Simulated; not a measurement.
We consider chalcopyrite CuGaS₂, described by r²SCAN (PAW).

Numerical settings: plane-wave cutoff 560 eV, 10×10×10 k mesh, Fermi–Dirac smearing 0.01 eV, no spin polarisation, scalar-relativistic PAW data made under PBE.

Response to compression and expansion (c/a stays at 1.978):

Shape and atoms are relaxed at each volume.

```tsv
V (Å³/atom)	P (GPa)	direct gap at Γ (eV)
17.844	3.85	1.479
18.216	1.81	1.363
18.588	0.00	1.251
18.960	-1.62	1.145
19.331	-3.07	1.044
```

A straight line through the gaps at Γ against ln V gives a volume deformation potential dE_g(Γ)/d ln V of -5.4 eV: the gap at Γ widens under compression.

Measured, for comparison: band gap 2.5 eV (temperature not stated, no zero-point or thermal correction, direct or pseudo-direct at Γ; as tabulated in Ghosh et al. (2024), arXiv:2401.16805).

Spin–orbit coupling is not included.
